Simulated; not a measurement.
With the unnamed program at the r²SCAN level (PAW), Al in the fcc (Cu type) structure (Fm-3m) relaxes to a = 3.991 Å. Al has 12 nearest neighbours from 2.82 Å (cuboctahedral).

Electronic character: metallic (no gap).

Measured, for comparison: a (Å) 4.018 [static lattice; 0 K; as given in Daniel Mejia-Rodriguez, S. B. Trickey, Physical review. B. (2018), arXiv:1807.09216] against 3.991. The calculation is for a static lattice.

The r²SCAN relaxation kept the symmetry of its start.

Potentials: the earlier of the program's two PAW sets. The files were generated under PBE; for other functionals the program regenerates the frozen cores, and for LDA and PBEsol the local potential too.
